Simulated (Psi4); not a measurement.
# S2O (Disulfur monoxide): wB97M-V/def2-TZVP, part 2 of 2

Psi4 1.11. The steps go on from the part before.

## Step 3: The doublet cation

os2.dat

```
memory 2200 mb

molecule {
  1 2
  O
  S 1 1.453022
  S 2 1.87997 1 117.77776
  units angstrom
  symmetry c1
}

set globals {
  reference uks
  puream true
  e_convergence 1e-09
  d_convergence 1e-08
  scf_type pk
  dft_radial_points 99
  dft_spherical_points 590
  maxiter 100
}

e = energy("wb97m-v/def2-TZVP")
```

Run with:

```
$ psi4 os2.dat os2.out -n 1
```

os2.out:

```text
Psi4 1.11 release

   => Loading Basis Set <=

    Name: DEF2-TZVP
    Role: ORBITAL
    Keyword: BASIS

         ---------------------------------------------------------
                                   SCF
                              UKS Reference
                        1 Threads,   2098 MiB Core
         ---------------------------------------------------------

  ==> Geometry <==

    Molecular point group: c1
    Full point group: Cs

    Geometry (in Angstrom), charge = 1, multiplicity = 2:

       Center              X                  Y                   Z               Mass
    ------------   -----------------  -----------------  -----------------  -----------------
         O           -0.665256463157     1.512708488849     0.000000000000    15.994914619570
         S           -0.665256463157     0.059686488849     0.000000000000    31.972071174400
         S            0.998069444533    -0.816460830788     0.000000000000    31.972071174400

  Running in c1 symmetry.

  Rotational constants: A =      1.39751  B =      0.17021  C =      0.15173 [cm^-1]
  Rotational constants: A =  41896.20346  B =   5102.65490  C =   4548.66086 [MHz]
  Nuclear repulsion =  142.341725159711871

  Charge       = 1
  Multiplicity = 2
  Electrons    = 39
  Nalpha       = 20
  Nbeta        = 19

  ==> Algorithm <==

  SCF Algorithm Type is PK.
  DIIS enabled.
  MOM disabled.
  Fractional occupation disabled.
  Guess Type is SAD.
  Energy threshold   = 1.00e-09
  Density threshold  = 1.00e-08
  Integral threshold = 1.00e-12

  ==> Primary Basis <==

  Basis Set: DEF2-TZVP
    Blend: DEF2-TZVP
    Number of shells: 37
    Number of basis functions: 105
    Number of Cartesian functions: 120
    Spherical Harmonics?: true
    Max angular momentum: 3

  ==> DFT Potential <==

   => LibXC <=

    Version 7.1.2

   => Composite Functional: WB97M-V <=

    wB97M-V Hyb-GGA Exchange-Correlation Functional

    Deriv               =              1
    GGA                 =           TRUE
    Meta                =           TRUE

    Exchange Hybrid     =           TRUE
    MP2 Hybrid          =          FALSE

   => Exchange-Correlation Functionals <=

    1.0000   wB97M-V exchange-correlation functional

   => Exact (HF) Exchange <=

    0.8500            HF,LR [omega = 0.3000]
    0.1500               HF

   => LibXC Density Thresholds  <==

    XC_HYB_MGGA_XC_WB97M_V:  1.00E-13

   => VV10 Non-Local Parameters <=

    VV10 B              =     6.0000E+00
    VV10 C              =     1.0000E-02

   => Molecular Quadrature <=

    Radial Scheme          =       TREUTLER
    Pruning Scheme         =           NONE
    Nuclear Scheme         =       TREUTLER

    Blocking Scheme        =         OCTREE
    BS radius alpha        =              1
    Pruning alpha          =              1
    Radial Points          =             99
    Spherical Points       =            590
    Total Points           =         163234
    Total Blocks           =           1289
    Max Points             =            256
    Max Functions          =            102
    Weights Tolerance      =       1.00E-15

  ==> Integral Setup <==

  Using in-core PK algorithm.
   Calculation information:
      Number of atoms:                   3
      Number of AO shells:              37
      Number of primitives:             74
      Number of atomic orbitals:       120
      Number of basis functions:       105

      Integral cutoff                 1.00e-12
      Number of threads:                 1

  Performing in-core PK
  Using 46462185 doubles for integral storage.
  We computed 218772 shell quartets total.
  Whereas there are 247456 unique shell quartets.

  Computing range-separated integrals for PK
  We computed 218772 wK shell quartets total.
  Whereas there are 247456 wK unique shell quartets.

  ==> DiskJK: Disk-Based J/K Matrices <==

    J tasked:                  Yes
    K tasked:                  Yes
    wK tasked:                 Yes
    Omega:               3.000E-01
    Memory [MiB]:              927
    Schwarz Cutoff:          1E-12

  Cached 50.0% of DFT collocation blocks in 0.487 [GiB].

  Minimum eigenvalue in the overlap matrix is 1.9449776011E-03.
  Reciprocal condition number of the overlap matrix is 4.3286204701E-04.
    Using symmetric orthogonalization.

  ==> Pre-Iterations <==

  SCF Guess: Superposition of Atomic Densities via on-the-fly atomic UHF (no occupation information).

   -------------------------
    Irrep   Nso     Nmo
   -------------------------
     A        105     105
   -------------------------
    Total     105     105
   -------------------------

  ==> Iterations <==

                        Total Energy        Delta E     RMS |[F,P]|

   @UKS iter SAD:  -871.40669182576585   -8.71407e+02   0.00000e+00
   @UKS iter   1:  -871.02338183701363    3.83310e-01   6.06117e-03 ADIIS/DIIS
   @UKS iter   2:  -870.69974294764927    3.23639e-01   1.06707e-02 ADIIS/DIIS
   @UKS iter   3:  -871.17658071564244   -4.76838e-01   1.59317e-03 ADIIS/DIIS
   @UKS iter   4:  -871.18678836573349   -1.02077e-02   8.36838e-04 ADIIS/DIIS
   @UKS iter   5:  -871.19154349269297   -4.75513e-03   1.76388e-04 ADIIS/DIIS
   @UKS iter   6:  -871.19267376416894   -1.13027e-03   1.19442e-04 ADIIS/DIIS
   @UKS iter   7:  -871.19384933501215   -1.17557e-03   1.11648e-04 ADIIS/DIIS
   @UKS iter   8:  -871.19517273801932   -1.32340e-03   9.33397e-05 DIIS
   @UKS iter   9:  -871.19727442091516   -2.10168e-03   9.42187e-05 DIIS
   @UKS iter  10:  -871.19730723354871   -3.28126e-05   6.08026e-05 DIIS
   @UKS iter  11:  -871.19759841701170   -2.91183e-04   7.19090e-05 DIIS
   @UKS iter  12:  -871.19763905297441   -4.06360e-05   1.76550e-05 DIIS
   @UKS iter  13:  -871.19765140610855   -1.23531e-05   6.91291e-06 DIIS
   @UKS iter  14:  -871.19765219623014   -7.90122e-07   1.19886e-06 DIIS
   @UKS iter  15:  -871.19765225579511   -5.95650e-08   6.32570e-07 DIIS
   @UKS iter  16:  -871.19765225690833   -1.11322e-09   1.24973e-06 DIIS
   @UKS iter  17:  -871.19765228582366   -2.89153e-08   2.90997e-07 DIIS
   @UKS iter  18:  -871.19765229577115   -9.94748e-09   1.85967e-07 DIIS
   @UKS iter  19:  -871.19765230017731   -4.40616e-09   1.12728e-07 DIIS
   @UKS iter  20:  -871.19765230091468   -7.37373e-10   3.60024e-08 DIIS
   @UKS iter  21:  -871.19765230096243   -4.77485e-11   1.58432e-08 DIIS
   @UKS iter  22:  -871.19765230097209   -9.66338e-12   6.16462e-09 DIIS
  Energy and wave function converged.

  ==> Post-Iterations <==

   Electrons on quadrature grid:
      Nalpha   =   19.9999998943 ; deviation = -1.057e-07
      Nbeta    =   18.9999999004 ; deviation = -9.961e-08
      Ntotal   =   38.9999997946 ; deviation = -2.054e-07

   @Spin Contamination Metric:   1.323821445E-02
   @S^2 Expected:                7.500000000E-01
   @S^2 Observed:                7.632382144E-01
   @S   Expected:                5.000000000E-01
   @S   Observed:                5.000000000E-01

    Orbital Energies [Eh]
    ---------------------

    Alpha Occupied:

       1A    -89.622085     2A    -89.553642     3A    -19.653872
       4A     -8.536177     5A     -8.478500     6A     -6.445293
       7A     -6.444030     8A     -6.440097     9A     -6.394709
      10A     -6.383793    11A     -6.381817    12A     -1.486149
      13A     -1.245345    14A     -1.003844    15A     -0.843854
      16A     -0.831628    17A     -0.822548    18A     -0.699033
      19A     -0.685064    20A     -0.671332

    Alpha Virtual:

      21A     -0.323227    22A     -0.179783    23A     -0.152348
      24A      0.005327    25A      0.031751    26A      0.039425
      27A      0.072525    28A      0.088643    29A      0.103586
      30A      0.104537    31A      0.136497    32A      0.154009
      33A      0.165658    34A      0.191562    35A      0.260008
      36A      0.279788    37A      0.324734    38A      0.356661
      39A      0.368215    40A      0.422814    41A      0.443313
      42A      0.457956    43A      0.576442    44A      0.673004
      45A      0.723246    46A      1.082357    47A      1.091350
      48A      1.140591    49A      1.182142    50A      1.199819
      51A      1.224234    52A      1.232925    53A      1.233616
      54A      1.249668    55A      1.292848    56A      1.316269
      57A      1.344500    58A      1.372934    59A      1.373334
      60A      1.402078    61A      1.419513    62A      1.429024
      63A      1.452216    64A      1.511914    65A      1.518971
      66A      1.527878    67A      1.541250    68A      1.577578
      69A      1.602346    70A      1.655600    71A      1.751002
      72A      1.777597    73A      1.975991    74A      2.040383
      75A      2.101281    76A      2.163796    77A      2.279921
      78A      2.304163    79A      2.355279    80A      2.574173
      81A      2.644703    82A      2.688479    83A      2.745999
      84A      3.468817    85A      4.962121    86A      4.962635
      87A      5.032787    88A      5.043982    89A      5.181319
      90A      5.243303    91A      5.391069    92A      6.093912
      93A      6.102271    94A      6.450408    95A      6.478841
      96A      6.688590    97A      8.595733    98A      8.640719
      99A      8.672813   100A      8.787178   101A      9.034491
     102A      9.258335   103A     18.135220   104A     19.855501
     105A     43.431278

    Beta Occupied:

       1A    -89.621911     2A    -89.547025     3A    -19.653641
       4A     -8.535797     5A     -8.472929     6A     -6.445230
       7A     -6.443857     8A     -6.439444     9A     -6.379815
      10A     -6.376343    11A     -6.374760    12A     -1.483188
      13A     -1.223299    14A     -0.980681    15A     -0.831524
      16A     -0.822700    17A     -0.813904    18A     -0.673015
      19A     -0.668427

    Beta Virtual:

      20A     -0.395257    21A     -0.320548    22A     -0.166691
      23A     -0.131599    24A      0.009844    25A      0.037470
      26A      0.046893    27A      0.079549    28A      0.107549
      29A      0.111605    30A      0.124190    31A      0.142430
      32A      0.160814    33A      0.187776    34A      0.203391
      35A      0.270453    36A      0.282745    37A      0.330459
      38A      0.367826    39A      0.369544    40A      0.430917
      41A      0.448383    42A      0.471997    43A      0.582769
      44A      0.678981    45A      0.731681    46A      1.088005
      47A      1.094833    48A      1.154392    49A      1.201790
      50A      1.221181    51A      1.228530    52A      1.247429
      53A      1.265107    54A      1.269301    55A      1.303530
      56A      1.323514    57A      1.360054    58A      1.385645
      59A      1.387105    60A      1.425802    61A      1.450939
      62A      1.466400    63A      1.478158    64A      1.524324
      65A      1.532028    66A      1.536139    67A      1.595670
      68A      1.604497    69A      1.613114    70A      1.677535
      71A      1.764112    72A      1.789938    73A      1.981409
      74A      2.055189    75A      2.100333    76A      2.164701
      77A      2.288953    78A      2.316893    79A      2.377851
      80A      2.587265    81A      2.639710    82A      2.689238
      83A      2.747914    84A      3.472492    85A      4.957375
      86A      4.957872    87A      5.032711    88A      5.043901
      89A      5.183020    90A      5.248160    91A      5.395367
      92A      6.088206    93A      6.096497    94A      6.451095
      95A      6.483884    96A      6.694750    97A      8.597576
      98A      8.673982    99A      8.678500   100A      8.792468
     101A      9.042444   102A      9.257615   103A     18.142255
     104A     19.857007   105A     43.431371

    Final Occupation by Irrep:
              A
    DOCC [    19 ]
    SOCC [     1 ]
    NA   [    20 ]
    NB   [    19 ]

  @UKS Final Energy:  -871.19765230097209

   => Energetics <=

    Nuclear Repulsion Energy =            142.3417251597118707
    One-Electron Energy =               -1474.0145493886548138
    Two-Electron Energy =                 506.0589063178103402
    DFT Exchange-Correlation Energy =     -45.7465348357497774
    Empirical Dispersion Energy =           0.0000000000000000
    VV10 Nonlocal Energy =                  0.1628004459102646
    Total Energy =                       -871.1976523009720950

  UHF NO Occupations:
  HONO-2 :   18  A 1.9989124
  HONO-1 :   19  A 1.9952961
  HONO-0 :   20  A 1.0000000
  LUNO+0 :   21  A 0.0047039
  LUNO+1 :   22  A 0.0010876
  LUNO+2 :   23  A 0.0006164
  LUNO+3 :   24  A 0.0001450

Computation Completed

Properties will be evaluated at   0.000000,   0.000000,   0.000000 [a0]

Properties computed using the SCF density matrix

 Multipole Moments:

 ------------------------------------------------------------------------------------
     Multipole            Electronic (a.u.)      Nuclear  (a.u.)        Total (a.u.)
 ------------------------------------------------------------------------------------

 L = 1.  Multiply by 2.5417464519 to convert [e a0] to [Debye]
 Dipole X            :          0.3393386            0.0055860            0.3449246
 Dipole Y            :         -0.9992164           -0.0127019           -1.0119184
 Dipole Z            :         -0.0000000            0.0000000           -0.0000000
 Magnitude           :                                                    1.0690892

 ------------------------------------------------------------------------------------

	total time  =        113 seconds =       1.88 minutes

    Psi4 run time: 0:01:52.56
```

Run time: 1.9 min. Hardware: 1 thread of AMD EPYC 7R43 (Zen 3), shared host; peak memory 1.1 GiB.

## Step 4: Results

What follows sums up all 2 parts.

At wB97M-V/def2-TZVP:

| quantity | value |
| --- | --- |
| singlet S2O: total energy | -871.58518 Eh |
| singlet S2O: dipole moment | 1.59 D |
| singlet S2O: HOMO energy | -10.27 eV |
| singlet S2O: LUMO energy | -1.73 eV |
| singlet S2O: HOMO–LUMO gap | 8.54 eV |
| doublet cation: total energy | -871.19765 Eh |
| doublet cation: HOMO energy (highest over α and β) | -18.19 eV |
| doublet cation: LUMO energy (lowest over α and β) | -10.76 eV |
| doublet cation: ⟨S²⟩ | 0.763 |
| vertical ionisation energy (to the doublet cation) | 10.545 eV |

Removing an electron at fixed nuclei costs 10.55 eV (243 kcal/mol). −ε(HOMO) before ionisation, 10.27 eV, is 0.27 eV below this ionisation energy. At wB97M-V/def2-TZVP: The measured dipole moment is 1.47 D (NIST CCCBDB); the computed value is 0.12 D (8 %) too high.
